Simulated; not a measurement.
# BH (singlet): one geometry, many settings at distance B1–H2 = 1.717 Å, part 2 of 2

Gaussian basis; the settings change from run to run.

## (10) MRCISD+Q(relaxed)(2,7)/6-31G*

Contents of in.yaml:

```yaml
crystal:
  periodic: [false, false, false]
  atoms:
    - {symbol: B, position_ang: [0.000000, 0.000000, 0.000000]}
    - {symbol: H, position_ang: [0.000000, 0.000000, 1.717000]}
basis:
  gaussian: {orbitals: "6-31G*"}
correlation: {method: fic_mrcisd_q_relaxed, electrons: outside_noble_gas, active_space: {window: {electrons: 2, orbitals: 7}, states: [{multiplicity: 1, weights: [1, 1]}]}}
```

Launch:

```
$ dft run in.yaml --threads 1 --pin off --events-out ev --progress --plain --max-ram 2393MiB
```

Standard output:

```text
Functional definition: HF
  name "HF"
  cite "Fock, Z. Phys. 61, 126 (1930) doi:10.1007/BF01340294"
  parent pbe
  exchange = exact_x
  correlation = 0
270 factors; integrals over basis functions are off by at most 3.4e-8 eV
mean field evaluation 1: about -681.5658 eV, gradient 9.3e0 eV
mean field evaluation 2: about -681.5658 eV, gradient 9.3e0 eV
mean field evaluation 4: about -682.2492 eV, gradient 8.8e-1 eV
mean field evaluation 8: about -682.2550 eV, gradient 4.6e-4 eV
mean field -682.25498683 eV, -25.0724083171 hartree, gradient 4.9e-6 eV, S^2 0.000000; 0 other end points of the search recorded, 0 dependent functions left out; unrestricted orbitals would lower it
reference -682.25498683 eV, -25.0724083171 hartree; 3, 3 occupied and 14, 14 virtual orbitals, 270 factors
state -683.03735643 eV, -25.1011598695 hartree
state -680.18486611 eV, -24.9963327836 hartree
contracted CI cycle   1: correlation 0.00000000 eV, 0.0000000000 hartree, residual 8.07e0 eV
contracted CI cycle   2: correlation -1.24854835 eV, -0.0458833055 hartree, residual 3.18e0 eV
contracted CI cycle   3: correlation -1.51688931 eV, -0.0557446540 hartree, residual 2.14e0 eV
contracted CI cycle   4: correlation -1.61011341 eV, -0.0591705764 hartree, residual 1.17e0 eV
contracted CI cycle   5: correlation -1.63684900 eV, -0.0601530913 hartree, residual 5.98e-1 eV
contracted CI cycle   6: correlation -1.64532795 eV, -0.0604646870 hartree, residual 3.57e-1 eV
contracted CI cycle   7: correlation -1.64848511 eV, -0.0605807103 hartree, residual 2.33e-1 eV
contracted CI cycle   8: correlation -1.64963215 eV, -0.0606228635 hartree, residual 1.21e-1 eV
contracted CI cycle   9: correlation -1.64992960 eV, -0.0606337945 hartree, residual 5.97e-2 eV
contracted CI cycle  10: correlation -1.65000958 eV, -0.0606367335 hartree, residual 3.34e-2 eV
contracted CI cycle  11: correlation -1.65003838 eV, -0.0606377919 hartree, residual 2.24e-2 eV
contracted CI cycle  12: correlation -1.65005185 eV, -0.0606382870 hartree, residual 1.47e-2 eV
contracted CI cycle  13: correlation -1.65005684 eV, -0.0606384704 hartree, residual 8.13e-3 eV
contracted CI cycle  14: correlation -1.65005830 eV, -0.0606385242 hartree, residual 3.74e-3 eV
contracted CI cycle  15: correlation -1.65005857 eV, -0.0606385341 hartree, residual 1.66e-3 eV
contracted CI cycle  16: correlation -1.65005863 eV, -0.0606385361 hartree, residual 6.82e-4 eV
state -683.03735643 eV, -25.1011598695 hartree; corrected -684.80126167 eV, -25.1659821915 hartree
contracted CI cycle   1: correlation 0.00000000 eV, 0.0000000000 hartree, residual 8.41e0 eV
contracted CI cycle   2: correlation -1.49894575 eV, -0.0550852402 hartree, residual 3.28e0 eV
contracted CI cycle   3: correlation -1.77568945 eV, -0.0652553835 hartree, residual 2.70e0 eV
contracted CI cycle   4: correlation -1.91294066 eV, -0.0702992725 hartree, residual 1.95e0 eV
contracted CI cycle   5: correlation -1.72447101 eV, -0.0633731409 hartree, residual 3.04e0 eV
contracted CI cycle   6: correlation -1.83743868 eV, -0.0675246262 hartree, residual 1.82e0 eV
contracted CI cycle   7: correlation -1.89032193 eV, -0.0694680496 hartree, residual 1.28e0 eV
contracted CI cycle   8: correlation -1.80513542 eV, -0.0663375033 hartree, residual 3.89e0 eV
contracted CI cycle   9: correlation -1.89200663 eV, -0.0695299614 hartree, residual 8.91e-1 eV
contracted CI cycle  10: correlation -1.90626809 eV, -0.0700540601 hartree, residual 6.68e-1 eV
contracted CI cycle  11: correlation -1.86899559 eV, -0.0686843212 hartree, residual 2.34e0 eV
contracted CI cycle  12: correlation -1.90316172 eV, -0.0699399032 hartree, residual 7.68e-1 eV
contracted CI cycle  13: correlation -1.91200451 eV, -0.0702648699 hartree, residual 3.62e-1 eV
contracted CI cycle  14: correlation -1.91528782 eV, -0.0703855291 hartree, residual 3.88e-1 eV
contracted CI cycle  15: correlation -1.92215561 eV, -0.0706379157 hartree, residual 7.63e-1 eV
contracted CI cycle  16: correlation -1.91493217 eV, -0.0703724594 hartree, residual 2.54e-1 eV
contracted CI cycle  17: correlation -1.91617900 eV, -0.0704182795 hartree, residual 1.48e-1 eV
contracted CI cycle  18: correlation -1.91660548 eV, -0.0704339523 hartree, residual 1.20e-1 eV
contracted CI cycle  19: correlation -1.91448035 eV, -0.0703558553 hartree, residual 9.84e-1 eV
contracted CI cycle  20: correlation -1.91662263 eV, -0.0704345825 hartree, residual 7.19e-2 eV
contracted CI cycle  21: correlation -1.91669764 eV, -0.0704373390 hartree, residual 4.76e-2 eV
contracted CI cycle  22: correlation -1.91675246 eV, -0.0704393536 hartree, residual 3.08e-2 eV
contracted CI cycle  23: correlation -1.91670511 eV, -0.0704376136 hartree, residual 8.09e-2 eV
contracted CI cycle  24: correlation -1.91673639 eV, -0.0704387631 hartree, residual 2.32e-2 eV
contracted CI cycle  25: correlation -1.91674587 eV, -0.0704391116 hartree, residual 1.43e-2 eV
contracted CI cycle  26: correlation -1.91675030 eV, -0.0704392744 hartree, residual 1.18e-2 eV
contracted CI cycle  27: correlation -1.91674277 eV, -0.0704389976 hartree, residual 2.40e-2 eV
contracted CI cycle  28: correlation -1.91674881 eV, -0.0704392196 hartree, residual 9.96e-3 eV
contracted CI cycle  29: correlation -1.91675049 eV, -0.0704392811 hartree, residual 1.00e-2 eV
contracted CI cycle  30: correlation -1.91675398 eV, -0.0704394094 hartree, residual 1.40e-2 eV
contracted CI cycle  31: correlation -1.91675103 eV, -0.0704393010 hartree, residual 9.85e-3 eV
contracted CI cycle  32: correlation -1.91675253 eV, -0.0704393564 hartree, residual 7.96e-3 eV
contracted CI cycle  33: correlation -1.91675380 eV, -0.0704394030 hartree, residual 5.70e-3 eV
contracted CI cycle  34: correlation -1.91675546 eV, -0.0704394640 hartree, residual 1.58e-2 eV
contracted CI cycle  35: correlation -1.91675362 eV, -0.0704393962 hartree, residual 5.63e-3 eV
contracted CI cycle  36: correlation -1.91675431 eV, -0.0704394217 hartree, residual 3.05e-3 eV
contracted CI cycle  37: correlation -1.91675449 eV, -0.0704394285 hartree, residual 1.68e-3 eV
contracted CI cycle  38: correlation -1.91675464 eV, -0.0704394339 hartree, residual 4.59e-3 eV
contracted CI cycle  39: correlation -1.91675447 eV, -0.0704394277 hartree, residual 2.15e-3 eV
contracted CI cycle  40: correlation -1.91675455 eV, -0.0704394305 hartree, residual 1.25e-3 eV
contracted CI cycle  41: correlation -1.91675457 eV, -0.0704394313 hartree, residual 9.78e-4 eV
contracted CI cycle  42: correlation -1.91675484 eV, -0.0704394411 hartree, residual 1.12e-2 eV
contracted CI cycle  43: correlation -1.91675458 eV, -0.0704394316 hartree, residual 8.80e-4 eV
contracted CI cycle  44: correlation -1.91675459 eV, -0.0704394319 hartree, residual 5.25e-4 eV
contracted CI cycle  45: correlation -1.91675459 eV, -0.0704394321 hartree, residual 3.69e-4 eV
state -680.18486611 eV, -24.9963327836 hartree; corrected -682.27830425 eV, -25.0732652164 hartree
state -683.02296975 eV, -25.1006311689 hartree
state -680.19193497 eV, -24.9965925596 hartree
contracted CI cycle   1: correlation 0.00000000 eV, 0.0000000000 hartree, residual 8.12e0 eV
contracted CI cycle   2: correlation -1.27042635 eV, -0.0466873071 hartree, residual 3.19e0 eV
contracted CI cycle   3: correlation -1.53028350 eV, -0.0562368812 hartree, residual 2.17e0 eV
contracted CI cycle   4: correlation -1.62809918 eV, -0.0598315414 hartree, residual 1.15e0 eV
contracted CI cycle   5: correlation -1.65254161 eV, -0.0607297840 hartree, residual 5.57e-1 eV
contracted CI cycle   6: correlation -1.65999751 eV, -0.0610037833 hartree, residual 3.24e-1 eV
contracted CI cycle   7: correlation -1.66279668 eV, -0.0611066510 hartree, residual 2.16e-1 eV
contracted CI cycle   8: correlation -1.66383197 eV, -0.0611446973 hartree, residual 1.11e-1 eV
contracted CI cycle   9: correlation -1.66409238 eV, -0.0611542669 hartree, residual 4.90e-2 eV
contracted CI cycle  10: correlation -1.66415330 eV, -0.0611565059 hartree, residual 2.71e-2 eV
contracted CI cycle  11: correlation -1.66417241 eV, -0.0611572082 hartree, residual 1.70e-2 eV
contracted CI cycle  12: correlation -1.66418012 eV, -0.0611574914 hartree, residual 1.05e-2 eV
contracted CI cycle  13: correlation -1.66418258 eV, -0.0611575819 hartree, residual 6.26e-3 eV
contracted CI cycle  14: correlation -1.66418364 eV, -0.0611576209 hartree, residual 2.97e-3 eV
contracted CI cycle  15: correlation -1.66418382 eV, -0.0611576273 hartree, residual 1.19e-3 eV
contracted CI cycle  16: correlation -1.66418385 eV, -0.0611576284 hartree, residual 4.98e-4 eV
state -683.02296975 eV, -25.1006311689 hartree; corrected -684.80234726 eV, -25.1660220861 hartree
contracted CI cycle   1: correlation 0.00000000 eV, 0.0000000000 hartree, residual 8.38e0 eV
contracted CI cycle   2: correlation -1.48642955 eV, -0.0546252785 hartree, residual 3.24e0 eV
contracted CI cycle   3: correlation -1.77877659 eV, -0.0653688340 hartree, residual 1.96e0 eV
contracted CI cycle   4: correlation -1.87357872 eV, -0.0688527479 hartree, residual 1.08e0 eV
contracted CI cycle   5: correlation -1.89886010 eV, -0.0697818216 hartree, residual 5.08e-1 eV
contracted CI cycle   6: correlation -1.90575592 eV, -0.0700352382 hartree, residual 2.92e-1 eV
contracted CI cycle   7: correlation -1.90827183 eV, -0.0701276963 hartree, residual 1.64e-1 eV
contracted CI cycle   8: correlation -1.90887938 eV, -0.0701500233 hartree, residual 7.12e-2 eV
contracted CI cycle   9: correlation -1.90897420 eV, -0.0701535079 hartree, residual 2.71e-2 eV
contracted CI cycle  10: correlation -1.90898772 eV, -0.0701540047 hartree, residual 9.27e-3 eV
contracted CI cycle  11: correlation -1.90898942 eV, -0.0701540671 hartree, residual 3.74e-3 eV
contracted CI cycle  12: correlation -1.90898972 eV, -0.0701540782 hartree, residual 1.44e-3 eV
contracted CI cycle  13: correlation -1.90898976 eV, -0.0701540797 hartree, residual 5.18e-4 eV
state -680.19193497 eV, -24.9965925596 hartree; corrected -682.27632700 eV, -25.0731925538 hartree
state -683.03735643 eV, -25.1011598695 hartree; corrected -684.80126167 eV, -25.1659821915 hartree
state -680.18486611 eV, -24.9963327836 hartree; corrected -682.27830425 eV, -25.0732652164 hartree
1 active orbitals were swapped for others, from the solution at -681.60745231 eV, -25.0486118622 hartree to that at -681.61111121 eV, -25.0487463243 hartree; typed "places" are swapped only where nearly empty or full, and so, without "given_window_search", are "orbital_numbers", "shells" and a window whose orbitals a file names under [Active]
Total energy: -683.53978296 eV, -25.1196237039 hartree
```

Run time: 3.8 s. Hardware: 1 thread of Arm Neoverse V2, shared host.

From the report: 49 determinants; active occupations (of the averaged states) 1.42, 0.50, 0.08, 0.00, 0.00, 0.00, 0.00.

## (11) The runs in one table

 † marks a result that the program doubts.

```
                                                 level         correlated  functions  energy (eV)    time
                                        CISDT/def2-SVP  outside noble gas         19    -684.2302  0.57 s
                      CCSDT/def2-SVP (on PBE orbitals)            valence         19    -684.3109  0.54 s
                        MRCISD+Q(relaxed)(2,4)/6-31G †  outside noble gas         11    -684.2526  0.57 s
                                  MP2 on RHF/def2-TZVP  outside noble gas         37    -684.5643  0.09 s
                                            FCI/6-31G*            valence         17    -684.7248  0.54 s
                                     CISD/x2c-TZVPPall                all         45    -685.9196  0.84 s
                                  MP2 on RHF/def2-TZVP                all         37    -684.9699  0.09 s
                                 CCSD on UHF/6-31++G**  outside noble gas         25    -684.8947  0.84 s
MRCISD+Q(relaxed)(2,7)/6-31G* (mean of several states)  outside noble gas         17    -683.5398   3.8 s
```

## (12) Summary of results

What follows sums up all 2 parts.

| quantity | value |
| --- | --- |
| runs | 9 |
| quickest | MP2 on RHF/def2-TZVP, 0.09 s |
| slowest | MRCISD+Q(relaxed)(2,7)/6-31G* (mean of several states), 3.8 s |

In words: Total energies in different bases, with other cores or another treatment of relativity can't be set against each other. MRCISD+Q(relaxed)(2,7)/6-31G* (mean of several states) took 42 times as long as MP2 on RHF/def2-TZVP; the jobs differ in more than the method.
